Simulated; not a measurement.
Question: WS$_{2}$ in space group P6_3/mmc (No. 194; W on 2c, S on 4f) is relaxed with r²SCAN in a plane-wave PAW code. What lattice parameters of the conventional cell result?

Answer: a = 3.182 Å, c = 13.070 Å.

Question: Give the free coordinates with the occupied sites.

Answer: In one choice of origin and axes:

```csv
atom,site,symmetry,x,y,z
W,2c,-6m2,0.3333,0.6667,0.2500
S,4f,3m.,0.6667,0.3333,0.1307
```

Question: Is it a metal or does it have a gap at this level?

Answer: A gap of 1.37 eV, indirect.

Measured, for comparison: gap (eV) 1.35 [bulk 2H; room temperature; as given in Carlos M. O. Bastos, Rafael Besse, Juarez L. F. Da Silva et al., Physical Review Materials (2019), arXiv:1903.08112] against 1.37 (no spin–orbit coupling); a (Å) 3.153 [room temperature; 300 K; as given in arXiv:1605.07067] against 3.182; c (Å) 12.323 [room temperature; 300 K; as given in arXiv:1605.07067] against 13.070. The calculation is for a static lattice.

The cell was relaxed with r²SCAN under the symmetry of its start. The run is not spin-polarised. A crystal of weakly bound layers computed without a dispersion correction: the cell and the soft elastic constants depend strongly on that. Spin–orbit coupling is left out wherever it is not named.

Potentials: the earlier of the program's two PAW sets. The files were generated under PBE; for other functionals the program regenerates the frozen cores, and for LDA and PBEsol the local potential too.
